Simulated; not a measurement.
With HSE06 in a plane-wave PAW code, LaAlO3 in the trigonal phase (R-3c; La on 6a, Al on 6b, O on 18e) relaxes to a = 5.358 Å, c = 13.068 Å. Al has 6 nearest neighbours from 1.90 Å (octahedral).

The Kohn–Sham gap is 5.46 eV (indirect). The valence maximum lies at F and the conduction minimum at Γ. Gap from HSE06 with spin–orbit coupling: 5.46 eV (at the special points and the edges found without it).

An equation-of-state fit gives a bulk modulus of 1990 kbar. Bader charges are La +2.20, Al +2.58, O -1.59 e.

Measured, for comparison: a (Å) 5.360 [0 K or low temperature; 4 K; as given in arXiv:2109.13345] against 5.358; c (Å) 13.086 [0 K or low temperature; 4 K; as given in arXiv:2109.13345] against 13.068. The calculation is for a static lattice.

Symmetry was held in the HSE06 relaxation. The hybrid was solved on a coarse mesh, the path and, where they were found, the r²SCAN edge points; its band edges are the extreme levels among these. Scalar-relativistic: spin–orbit coupling is off unless named, which matters more the heavier the elements.

Potentials: the later of the program's two PAW sets.
